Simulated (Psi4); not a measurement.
# B3LYP/6-31G(d) (Cartesian functions) run of HNO (nitroxyl)

Aim: the vertical electron affinity of HNO (nitroxyl) at B3LYP/6-31G* (Cartesian functions), from 2 runs. 

Program for the calculation: Psi4 1.11.

1 further run of the same task is left out (set aside as unsound or not needed).

**Measured values to compare with.**

NIST CCCBDB quotes, for the gas: dipole moment 1.67 D.

How close the calculation comes is told below.

## Step 1: Starting point

HNO: 3 atoms, total charge 0, spin state singlet. SMILES: `N=O`. Geometry: relaxed at PBE0-D4/def2-TZVP.

Bond lengths: N1–O2 1.190 Å, N1–H3 1.063 Å. Angles: O2–N1–H3 108.9°.

## Step 2: Energy and gradient at B3LYP/6-31G(d) (Cartesian functions)

The input, calc.in:

```
memory 2200 mb

molecule mol {
  N     -0.53611530     0.59108743    -0.22140031
  O      1.42731014     0.75059922     0.86265998
  H     -0.89119484    -1.34166775    -0.64127856
  units au
  symmetry c1
  no_reorient
  no_com
}

set basis 6-31G*
set puream false
set e_convergence 1e-09
set d_convergence 1e-08
set scf_type pk
set dft_radial_points 99
set dft_spherical_points 590

E, wfn = gradient('b3lyp', return_wfn=True)
oeprop(wfn, 'MULLIKEN_CHARGES', 'DIPOLE', 'LOWDIN_CHARGES', title='B3LYP')
```

The run is started by

```bash
psi4 -i calc.in -o calc.out -n 1
```

calc.out:

```text
[...]
  Running in c1 symmetry.
[...]
  Nuclear repulsion =   30.697191757255840
[...]
  Multiplicity = 1
[...]
  Nalpha       = 8
  Nbeta        = 8
[...]
    Number of basis functions: 32
[...]
   @RKS iter   1:  -130.41976582310252   -2.66338e-01   1.02927e-02 ADIIS/DIIS
[...]
   @RKS iter  10:  -130.46760008215080   -7.67386e-13   1.70098e-09 DIIS
[...]
    Orbital Energies [Eh]
    ---------------------
    Doubly Occupied:
       1A    -19.235052     2A    -14.463298     3A     -1.189481
       4A     -0.724335     5A     -0.535617     6A     -0.468352
       7A     -0.453739     8A     -0.239338
[...]
  @RKS Final Energy:  -130.46760008215080
   => Energetics <=
    Nuclear Repulsion Energy =             30.6971917572558404
    One-Electron Energy =                -238.5531652445104100
    Two-Electron Energy =                  90.1326583408833244
    DFT Exchange-Correlation Energy =     -12.7442849357795325
    Empirical Dispersion Energy =           0.0000000000000000
    VV10 Nonlocal Energy =                  0.0000000000000000
    Total Energy =                       -130.4676000821507955
[...]
  -Total Gradient:
     Atom            X                  Y                   Z
    ------   -----------------  -----------------  -----------------
       1        0.025006078026    -0.004057915441     0.013090637823
       2       -0.026187371363    -0.002166148456    -0.014463299237
       3        0.001183129864     0.006224738123     0.001373737133
[...]
 Multipole Moments:
 ------------------------------------------------------------------------------------
     Multipole            Electronic (a.u.)      Nuclear  (a.u.)        Total (a.u.)
 ------------------------------------------------------------------------------------
 L = 1.  Multiply by 2.5417464519 to convert [e a0] to [Debye]
 Dipole X            :         -7.0002550            6.7744792           -0.2257758
 Dipole Y            :         -9.3620538            8.8007380           -0.5613158
 Dipole Z            :         -4.8986896            4.7101991           -0.1884905
 Magnitude           :                                                    0.6337025
[...]
  Mulliken Charges: (a.u.)
   Center  Symbol    Alpha    Beta     Spin     Total
       1     N     3.52982  3.52982  0.00000 -0.05964
       2     O     4.10678  4.10678  0.00000 -0.21355
       3     H     0.36340  0.36340  0.00000  0.27320
   Total alpha =  8.00000, Total beta =  8.00000, Total charge =  0.00000
  Lowdin Charges: (a.u.)
   Center  Symbol    Alpha    Beta     Spin     Total
       1     N     3.53580  3.53580  0.00000 -0.07160
       2     O     4.06588  4.06588  0.00000 -0.13176
       3     H     0.39832  0.39832  0.00000  0.20336
[...]
```

Run time: 9 s. Hardware: 1 thread of Intel Xeon at 2.50GHz (Skylake/Cascade Lake), shared host; peak memory 0.37 GiB.

## Step 3: The doublet anion: a single-point energy at UB3LYP/6-31G(d) (Cartesian functions)

The input, hno.json:

```json
{
 "schema_name": "qcschema_input",
 "schema_version": 1,
 "molecule": {
  "schema_name": "qcschema_molecule",
  "schema_version": 2,
  "symbols": ["N", "O", "H"],
  "geometry": [-0.5361153, 0.59108743, -0.22140031, 1.42731014, 0.75059922, 0.86265998, -0.89119484, -1.34166775, -0.64127856],
  "molecular_charge": -1,
  "molecular_multiplicity": 2,
  "fix_symmetry": "c1"
 },
 "driver": "energy",
 "model": {
  "method": "b3lyp",
  "basis": "6-31G*"
 },
 "keywords": {
  "reference": "uks",
  "puream": false,
  "e_convergence": 1e-09,
  "d_convergence": 1e-08,
  "scf_type": "pk",
  "dft_radial_points": 99,
  "dft_spherical_points": 590,
  "maxiter": 100,
  "scf_properties": ["QUADRUPOLE", "DIPOLE", "MAYER_INDICES"]
 }
}
```

The run is started by

```bash
psi4 --qcschema hno.json -n 1 --memory 2200MB
```

stdout:

```text
[...]
  Running in c1 symmetry.
[...]
  Nuclear repulsion =   30.697191757255840
[...]
  Multiplicity = 2
[...]
  Nalpha       = 9
  Nbeta        = 8
[...]
    Number of basis functions: 32
[...]
   @UKS iter   1:  -130.21759850022872   -6.41707e-02   2.12418e-02 ADIIS/DIIS
[...]
   @UKS iter  13:  -130.43241240307165   -6.53699e-13   3.31462e-09 DIIS
[...]
   @S^2 Observed:                7.529887044E-01
[...]
    Orbital Energies [Eh]
    ---------------------
    Alpha Occupied:
       1A    -18.805784     2A    -14.032632     3A     -0.794198
       4A     -0.355324     5A     -0.160561     6A     -0.115793
       7A     -0.078573     8A      0.128195     9A      0.169623
    Alpha Virtual:
      10A      0.376143    11A      0.624946    12A      0.964201
      13A      0.990521    14A      0.998227    15A      1.091512
      16A      1.151367    17A      1.234153    18A      1.238626
      19A      1.283701    20A      1.667807    21A      1.866162
      22A      1.885610    23A      1.889348    24A      2.089122
      25A      2.283530    26A      2.545027    27A      2.782115
[...]
  @UKS Final Energy:  -130.43241240307165
   => Energetics <=
    Nuclear Repulsion Energy =             30.6971917572558404
    One-Electron Energy =                -244.8006337956297784
    Two-Electron Energy =                  96.7519663917602344
    DFT Exchange-Correlation Energy =     -13.0809367564579464
    Empirical Dispersion Energy =           0.0000000000000000
    VV10 Nonlocal Energy =                  0.0000000000000000
    Total Energy =                       -130.4324124030716519
[...]
 Multipole Moments:
 ------------------------------------------------------------------------------------
     Multipole            Electronic (a.u.)      Nuclear  (a.u.)        Total (a.u.)
 ------------------------------------------------------------------------------------
 L = 1.  Multiply by 2.5417464519 to convert [e a0] to [Debye]
 Dipole X            :          0.9979776           -0.8153048            0.1826728
 Dipole Y            :          0.8043555           -0.9732402           -0.1688848
 Dipole Z            :         -0.0000000            0.0000000           -0.0000000
 Magnitude           :                                                    0.2487798
 L = 2.  Multiply by 1.3450342976 to convert [e a0^2] to [Debye ang]
 Quadrupole XX       :        -33.9863036           21.5565032          -12.4298004
 Quadrupole XY       :         -4.6178492            4.6414475            0.0235983
[...]
```

The result, in JSON:

```text
{
 "driver": "energy",
 "model": {
  "method": "b3lyp",
  "basis": "6-31G*"
 },
 "success": true,
 "return_result": -130.43241240307165,
 "properties": {
  "calcinfo_nbasis": 32,
  "calcinfo_nmo": 32,
  "calcinfo_nalpha": 9,
  "calcinfo_nbeta": 8,
  "calcinfo_natom": 3,
  "nuclear_repulsion_energy": 30.69719175725584,
  "return_energy": -130.43241240307165,
  "scf_one_electron_energy": -244.80063379562978,
  "scf_two_electron_energy": 96.75196639176023,
  "scf_xc_energy": -13.080936756457946,
  "scf_dipole_moment": [0.1826727743301403, -0.1688847704832528, -1.5505701920618685e-15],
  "scf_total_energy": -130.43241240307165,
  "scf_iterations": 13
 }
}
```

Wall time 15 s (1 thread of Intel Xeon at 2.50GHz (Skylake/Cascade Lake), shared host); peak memory 0.36 GiB.

## Step 4: What came out

At B3LYP/6-31G* (Cartesian functions):

| quantity | value |
| --- | --- |
| singlet HNO: total energy | -130.46760 Eh |
| singlet HNO: dipole moment | 1.61 D |
| singlet HNO: HOMO energy | -6.51 eV |
| singlet HNO: LUMO energy | -2.72 eV |
| singlet HNO: HOMO–LUMO gap | 3.79 eV |
| singlet HNO: largest force on an atom | 1.542 eV/Å |
| doublet anion: total energy | -130.43241 Eh |
| doublet anion: HOMO energy (highest over α and β) | 4.62 eV |
| doublet anion: LUMO energy (lowest over α and β) | 8.83 eV |
| doublet anion: ⟨S²⟩ | 0.753 |
| vertical electron affinity (to the doublet anion) | -0.958 eV |

The anion lies 0.96 eV (22.1 kcal/mol) above the neutral: the electron isn't bound at this level, and such a value depends on the basis. Without diffuse functions anions come out too high. The largest force (singlet HNO) is 1.54 eV/Å: the shape isn't a stationary point for this species at this level. At B3LYP/6-31G*: Experiment gives 1.67 D for the dipole moment (NIST CCCBDB), so the computed value is 0.06 D (4 %) too low. The HOMO (doublet anion) lies at positive energy, 4.62 eV; only total energies tell whether the electron is bound.
